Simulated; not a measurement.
**Question.** SnS in space group Pnma (No. 62; S on 4c, Sn on 4c) is relaxed with DFT-LDA with PAW potentials. What lattice parameters of the conventional cell result?

**Answer.** a = 10.988 Å, b = 3.954 Å, c = 4.186 Å.

**Question.** Give the free coordinates with the occupied sites.

**Answer.** In one choice of origin and axes:

```csv
atom,site,symmetry,x,y,z
S,4c,.m.,0.3539,0.2500,0.0263
Sn,4c,.m.,0.1179,0.2500,0.1097
```

**Question.** Is it a metal or does it have a gap at this level?

**Answer.** A gap of 0.51 eV, indirect.

Measured, for comparison: gap (eV) 1.08 [compiled measured gap; temperature not stated; as given in Manish Kothakonda, Aaron D. Kaplan, Eric B. Isaacs et al., ACS Materials Au (2022), arXiv:2208.02841] against 0.51 (no spin–orbit coupling). The calculation is for a static lattice.

The LDA relaxation kept the symmetry of its start; of distortions, only those at the zone centre were tested. A crystal of weakly bound layers computed without a dispersion correction: the cell and the soft elastic constants depend strongly on that. Scalar-relativistic: spin–orbit coupling is off unless named, which matters more the heavier the elements.

Potentials: the later of the program's two PAW sets.
